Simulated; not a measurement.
With LDA (plane waves, PAW), NaI in the rock salt structure (Fm-3m) relaxes to a = 6.260 Å. Na has 6 nearest neighbours from 3.13 Å (octahedral); I has 6 nearest neighbours from 3.13 Å (octahedral). Its formation energy from the elements is -1271 meV/atom, with no fitted shifts.

It is gapped at this level: 3.62 eV (direct). The valence maximum lies at Γ and the conduction minimum at Γ. Electrons at the band edge weigh 0.24 mₑ (isotropic).

An equation-of-state fit gives a bulk modulus of 20.8 GPa. The relaxed-ion elastic constants in GPa are C11 = 44.4, C12 = 9.0, C44 = 7.6. The elastic constants imply a Debye temperature near 173 K. Perturbation theory gives ε∞ = 3.63. Letting the ions move raises it to ε0 = 6.89. Born charges are Na +1.16, I -1.16 e. The phonon dispersion is stable (no imaginary branch). Without the LO–TO term the highest mode at Γ lies at 131 cm⁻¹.

Measured, for comparison: gap (eV) 5.90 [temperature not stated; as given in arXiv:2211.14644] against 3.62 (no spin–orbit coupling); a (Å) 6.409 [0 K or low temperature; as given in Klaus Doll, Hermann Stoll, Physical review. B, Condensed matter (1998), arXiv:cond-mat/9801031] against 6.260; B₀ (GPa) 17.9 [0 K or low temperature; 4 K; as given in Klaus Doll, Hermann Stoll, Physical review. B, Condensed matter (1998), arXiv:cond-mat/9801031] against 20.8. The calculation is for a static lattice.

The LDA relaxation kept the symmetry of its start. The references are the lowest solids computed at this level, not always the standard phases. Scalar-relativistic: spin–orbit coupling is off unless named, which matters more the heavier the elements.

Potentials: the later of the program's two PAW sets.
